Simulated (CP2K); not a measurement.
# PBE/TZV2P-MOLOPT-PBE-GTH (core potential) run of C3H6O (acetone), part 2 of 2

CP2K 2026.2. The steps go on from the part before.

**3. The distorted shape at the same level**

File qs.inp:

```
&FORCE_EVAL
    METHOD Quickstep
    &DFT
        BASIS_SET_FILE_NAME BASIS_MOLOPT_UZH
        POTENTIAL_FILE_NAME POTENTIAL_UZH
        &QS
            METHOD GPW
            EPS_DEFAULT 1.0E-10
        &END QS
        # plane-wave cutoff in Ry
        &MGRID
            CUTOFF 400
            REL_CUTOFF 50
            NGRIDS 4
        &END MGRID
        &POISSON
            PERIODIC NONE
            POISSON_SOLVER MULTIPOLE
        &END POISSON
        &SCF
            SCF_GUESS ATOMIC
            EPS_SCF 1.0E-06
            MAX_SCF 30
            &OT
                MINIMIZER CG
                PRECONDITIONER FULL_ALL
            &END OT
            &OUTER_SCF
                EPS_SCF 1.0E-06
                MAX_SCF 8
            &END OUTER_SCF
        &END SCF
        # functional
        &XC
            &XC_FUNCTIONAL PBE
            &END XC_FUNCTIONAL
        &END XC
        # extra output
        &PRINT
            &MOMENTS
                PERIODIC F
                REFERENCE COM
                MAX_MOMENT 1
            &END MOMENTS
            &MO_CUBES
                NLUMO 5
                NHOMO -1
                WRITE_CUBE F
            &END MO_CUBES
            &HIRSHFELD OFF
            &END HIRSHFELD
        &END PRINT
    &END DFT
    &SUBSYS
        # vacuum box
        &CELL
            ABC 10.5 10.4 10.3
            PERIODIC NONE
        &END CELL
        &COORD
            C     -1.141923     1.082783    -0.666966
            C      0.498000     0.046700    -0.400600
            C      0.525100    -0.866200     0.797100
            O      1.435000     0.134800    -1.154100
            H     -2.015723     0.425583    -0.672766
            H     -1.276923     1.779883     0.165534
            H     -1.086223     1.638483    -1.601066
            H     -0.233900    -1.646100     0.683600
            H      1.506700    -1.325600     0.895800
            H      0.276100    -0.314000     1.707400
        &END COORD
        &TOPOLOGY
            &CENTER_COORDINATES
            &END CENTER_COORDINATES
        &END TOPOLOGY
        &KIND C
            BASIS_SET TZV2P-MOLOPT-PBE-GTH-q4
            POTENTIAL GTH-PBE-q4
        &END KIND
        &KIND O
            BASIS_SET TZV2P-MOLOPT-PBE-GTH-q6
            POTENTIAL GTH-PBE-q6
        &END KIND
        &KIND H
            BASIS_SET TZV2P-MOLOPT-PBE-GTH-q1
            POTENTIAL GTH-PBE-q1
        &END KIND
    &END SUBSYS
&END FORCE_EVAL

&GLOBAL
    PROJECT qs
    RUN_TYPE ENERGY
    PRINT_LEVEL MEDIUM
&END GLOBAL
```

Launch:

```
OMP_NUM_THREADS=1 cp2k.psmp -i qs.inp -o qs.out
```

Log:

```text
CP2K| version string:                                       CP2K version 2026.2
 CP2K| Input file name                                                    qs.inp

 GLOBAL| Basis set file name                                    BASIS_MOLOPT_UZH
 GLOBAL| Potential file name                                       POTENTIAL_UZH
 GLOBAL| Coordinate file name                                      __STD_INPUT__
 GLOBAL| Method name                                                        CP2K
 GLOBAL| Project name                                                         qs
 GLOBAL| Run type                                                         ENERGY
 GLOBAL| FFT library                                                       FFTW3
 GLOBAL| Diagonalization library                                       ScaLAPACK
 GLOBAL| Global print level                                               MEDIUM
 GLOBAL| Total number of message passing processes                             1
 GLOBAL| Number of threads for this process                                    1
 GLOBAL| CPU model name                                                  UNKNOWN

 CELL| Volume [angstrom^3]:                                          1124.760000
 CELL| Vector a [angstrom]:      10.500     0.000     0.000   |a| =    10.500000
 CELL| Vector b [angstrom]:       0.000    10.400     0.000   |b| =    10.400000
 CELL| Vector c [angstrom]:       0.000     0.000    10.300   |c| =    10.300000
 CELL| Angle (b,c), alpha [degree]:                                    90.000000
 CELL| Angle (a,c), beta  [degree]:                                    90.000000
 CELL| Angle (a,b), gamma [degree]:                                    90.000000
 CELL| Numerically orthorhombic:                                             YES
 CELL| Periodicity                                                          NONE

 GENERATE|  Preliminary Number of Bonds generated:                             0
 GENERATE|  Achieved consistency in connectivity generation.

 PW_GRID| Information for grid number                                          1
 PW_GRID| Cutoff [a.u.]                                                     28.9
 PW_GRID| spherical cutoff:                                                   NO
 PW_GRID|   Bounds   1              0      49                Points:          50
 PW_GRID|   Bounds   2              0      49                Points:          50
 PW_GRID|   Bounds   3              0      49                Points:          50
 PW_GRID| Volume element (a.u.^3)  0.6072E-01     Volume (a.u.^3)      7590.2568
 PW_GRID| Grid span                                                    HALFSPACE

 DFT| Spin restricted Kohn-Sham (RKS) calculation                            RKS
 DFT| Multiplicity                                                             1
 DFT| Number of spin states                                                    1
 DFT| Charge                                                                   0
 DFT| Self-interaction correction (SIC)                                       NO
 DFT| Cutoffs: density                                              1.000000E-10
 DFT|          gradient                                             1.000000E-10
 DFT|          tau                                                  1.000000E-10
 DFT|          cutoff_smoothing_range                               0.000000E+00
 DFT| XC density smoothing                                                  NONE
 DFT| XC derivatives                                                          PW

 FUNCTIONAL| PBE:

 QS| Method:                                                                 GPW
 QS| Density plane wave grid type                        NON-SPHERICAL FULLSPACE
 QS| Number of grid levels:                                                    4
 QS| Density cutoff [a.u.]:                                                200.0
 QS| Multi grid cutoff [a.u.]: 1) grid level                               200.0
 QS|                           2) grid level                                66.7
 QS|                           3) grid level                                22.2
 QS|                           4) grid level                                 7.4
 QS| Grid level progression factor:                                          3.0
 QS| Relative density cutoff [a.u.]:                                        25.0
 QS| Interaction thresholds: eps_pgf_orb:                                1.0E-05
 QS|                         eps_filter_matrix:                          0.0E+00
 QS|                         eps_core_charge:                            1.0E-12
 QS|                         eps_rho_gspace:                             1.0E-10
 QS|                         eps_rho_rspace:                             1.0E-10
 QS|                         eps_gvg_rspace:                             1.0E-05
 QS|                         eps_ppl:                                    1.0E-02
 QS|                         eps_ppnl:                                   1.0E-07

 ATOMIC KIND INFORMATION

  1. Atomic kind: C                                     Number of atoms:       3

     Orbital Basis Set                                   TZV2P-MOLOPT-PBE-GTH-q4

       Number of orbital shell sets:                                           1
       Number of orbital shells:                                               9
       Number of primitive Cartesian functions:                                5
[... 141 lines left out ...]
  Decoupling Energy:                                               0.0017341068
[... 3 lines left out ...]
  Decoupling Energy:                                               0.0049717783
[... 3 lines left out ...]
  Decoupling Energy:                                               0.0003629203
[... 3 lines left out ...]
  Decoupling Energy:                                               0.0004722244
[... 3 lines left out ...]
  Decoupling Energy:                                               0.0003697181
[... 3 lines left out ...]
  Decoupling Energy:                                               0.0003716193
[... 3 lines left out ...]
  Decoupling Energy:                                               0.0003261632
[... 3 lines left out ...]
  Decoupling Energy:                                               0.0001990553
[... 3 lines left out ...]
  Decoupling Energy:                                               0.0002505279
[... 3 lines left out ...]
  Decoupling Energy:                                               0.0002026312
[... 3 lines left out ...]
  Decoupling Energy:                                               0.0002101979
[... 3 lines left out ...]
  Decoupling Energy:                                               0.0002025630
[... 3 lines left out ...]
  Decoupling Energy:                                               0.0002118586
[... 3 lines left out ...]
  Decoupling Energy:                                               0.0002066168
[... 3 lines left out ...]
  Decoupling Energy:                                               0.0002100955
[... 3 lines left out ...]
  Decoupling Energy:                                               0.0002061724
[... 3 lines left out ...]
  Decoupling Energy:                                               0.0002102820
[... 3 lines left out ...]
  Decoupling Energy:                                               0.0002099961
[... 3 lines left out ...]
  Decoupling Energy:                                               0.0002094600
[... 3 lines left out ...]
  Decoupling Energy:                                               0.0002099296
[... 3 lines left out ...]
  Decoupling Energy:                                               0.0002101820
[... 3 lines left out ...]
  Decoupling Energy:                                               0.0002102626
[... 3 lines left out ...]
  Decoupling Energy:                                               0.0002102456
[... 1 line left out ...]
  Decoupling Energy:                                               0.0002101888
     - OT LS       0.11E+00    0.8                      -36.6191402026
  Decoupling Energy:                                               0.0002101963
    24 OT CG       0.11E+00    1.4     0.00001200       -36.6191402035 -3.87E-08
  Decoupling Energy:                                               0.0002101745
     - OT LS       0.11E+00    0.8                      -36.6191402226
  Decoupling Energy:                                               0.0002101748
    25 OT CG       0.11E+00    1.4     0.00000645       -36.6191402226 -1.90E-08
  Decoupling Energy:                                               0.0002101394
     - OT LS       0.95E-01    0.8                      -36.6191402272
  Decoupling Energy:                                               0.0002101441
    26 OT CG       0.95E-01    1.5     0.00000462       -36.6191402273 -4.76E-09
  Decoupling Energy:                                               0.0002102123
     - OT LS       0.85E-01    0.8                      -36.6191402295
  Decoupling Energy:                                               0.0002102049
    27 OT CG       0.85E-01    1.4     0.00000217       -36.6191402295 -2.18E-09
  Decoupling Energy:                                               0.0002101956
     - OT LS       0.13E+00    0.8                      -36.6191402301
  Decoupling Energy:                                               0.0002101908
    28 OT CG       0.13E+00    1.4     0.00000109       -36.6191402302 -7.30E-10
  Decoupling Energy:                                               0.0002101886
     - OT LS       0.12E+00    0.8                      -36.6191402304
  Decoupling Energy:                                               0.0002101888
    29 OT CG       0.12E+00    1.5     0.00000073       -36.6191402304 -1.71E-10

  *** SCF run converged in    29 steps ***

  Electronic density on regular grids:        -24.0000000007       -0.0000000007
  Core density on regular grids:               23.9999999985       -0.0000000015
  Total charge density on r-space grids:       -0.0000000022
  Total charge density g-space grids:          -0.0000000022

  Overlap energy of the core charge distribution:               0.00000236413328
  Self energy of the core charge distribution:                -89.97463629109615
  Core Hamiltonian energy:                                     27.05165656317925
  Hartree energy:                                              37.05980211971955
  Exchange-correlation energy:                                -10.75596498633409

  Total energy:                                               -36.61914023039816

  outer SCF iter =    1 RMS gradient =   0.73E-06 energy =        -36.6191402304
  outer SCF loop converged in   1 iterations or   57 steps

 !-----------------------------------------------------------------------------!
                     Mulliken Population Analysis

 #  Atom  Element  Kind  Atomic population                           Net charge
       1     C        1          4.000048                             -0.000048
       2     C        1          3.357319                              0.642681
       3     C        1          3.927065                              0.072935
[... 6 lines of this table left out ...]
      10     H        3          1.030207                             -0.030207
 # Total charge                             24.000000                 -0.000000

 !-----------------------------------------------------------------------------!

 ELECTRIC/MAGNETIC MOMENTS
  Reference Point [Bohr]             11.00979749      9.89153986      8.96377739
  Charges
    Electronic=    -24.00000000    Core=    24.00000000    Total=    -0.00000000
  Dipoles are based on the traditional operator.
  Dipole moment [Debye]
    X= -0.1544305E+01 Y= -0.6945222E+00 Z=  0.1959215E+01  Total=      2.5895490

  Eigenvalues of the occupied subspace spin            1
 ---------------------------------------------
      -0.97495702     -0.68719455     -0.61622518     -0.48032028
      -0.40956751     -0.40790967     -0.39600009     -0.35307751
      -0.35111000     -0.33193908     -0.33074107     -0.21056012
 Fermi Energy [eV] :   -5.729632

  Using OT eigensolver for additional unoccupied orbitals spin            1
  Lowest Eigenvalues of the unoccupied subspace spin            1
 -----------------------------------------------------
 WARNING : did not converge in ot_eigensolver
 number of iterations          299  exceeded maximum
 current gradient / target gradient   1.4663182188369620E-004  /    1.0000000000000001E-005
      -0.06307853      0.00567091      0.04516494      0.08920914
       0.09072814

 HOMO - LUMO gap [eV] :    4.013178

 ENERGY| Total FORCE_EVAL ( QS ) energy [hartree]            -36.619140230398159

 MEMORY| Estimated peak process memory [MiB]                                 841

 -------------------------------------------------------------------------------
 ----                             MULTIGRID INFO                            ----
 -------------------------------------------------------------------------------
 count for grid        1:          31730          cutoff [a.u.]          200.00
 count for grid        2:          15976          cutoff [a.u.]           66.67
 count for grid        3:           8436          cutoff [a.u.]           22.22
 count for grid        4:           3135          cutoff [a.u.]            7.41
 total gridlevel count  :          59277

 -------------------------------------------------------------------------------
 -                                                                             -
 -                                T I M I N G                                  -
 -                                                                             -
 -------------------------------------------------------------------------------
 SUBROUTINE                       CALLS  ASD         SELF TIME        TOTAL TIME
                                MAXIMUM       AVERAGE  MAXIMUM  AVERAGE  MAXIMUM
 CP2K                                 1  1.0    0.076    0.076   67.668   67.668
 qs_energies                          1  2.0    0.000    0.000   67.153   67.153
 scf_env_do_scf                       1  3.0    0.000    0.000   65.264   65.264
 scf_env_do_scf_inner_loop           57  4.0    0.005    0.005   63.923   63.923
 qs_ks_update_qs_env                 58  5.0    0.001    0.001   51.496   51.496
 rebuild_ks_matrix                   57  6.0    0.000    0.000   51.490   51.490
 qs_ks_build_kohn_sham_matrix        57  7.0    0.007    0.007   51.490   51.490
 qs_vxc_create                       57  8.0    0.001    0.001   41.065   41.065
 fft_wrap_pw1pw2                    723 10.1    0.013    0.013   32.087   32.087
 fft_wrap_pw1pw2_200                462 11.7    0.143    0.143   30.740   30.740
 xc_rho_set_and_dset_create          57 10.0    0.286    0.286   30.477   30.477
 xc_vxc_pw_create                    29  9.0    0.285    0.285   26.099   26.099
 fft3d_s                            724 12.1   20.560   20.560   20.569   20.569
 xc_functional_eval                  57 11.0    0.001    0.001   19.949   19.949
 pbe_lda_eval                        57 12.0   19.949   19.949   19.949   19.949
 -------------------------------------------------------------------------------

 -------------------------------------------------------------------------------
```

Wall time 68 s (1 thread of Arm Neoverse V1, shared host); peak memory 0.82 GiB.

**4. Summary of results**

What follows sums up all 2 parts.

Level: PBE/TZV2P-MOLOPT-PBE-GTH (core potential).

```
                                                         quantity         value
                                        first shape: total energy  -36.65927 Eh
                                       first shape: dipole moment        2.97 D
                                         first shape: HOMO energy      -5.57 eV
                                         first shape: LUMO energy      -1.45 eV
                                       first shape: HOMO–LUMO gap       4.11 eV
                                    distorted shape: total energy  -36.61914 Eh
                                   distorted shape: dipole moment        2.59 D
                                     distorted shape: HOMO energy      -5.73 eV
                                     distorted shape: LUMO energy      -1.72 eV
                                   distorted shape: HOMO–LUMO gap       4.01 eV
energy change with the C1–C2 bond stretched from 1.506 to 1.958 Å      1.092 eV
```

What this shows: With the C1–C2 bond stretched from 1.506 to 1.958 Å the energy rises by 1.09 eV (25 kcal/mol). The first shape isn't relaxed at this level, so the change isn't measured from a minimum. The measured dipole moment is 2.88 D (NIST CCCBDB); the computed value is 0.09 D (3 %) too high.
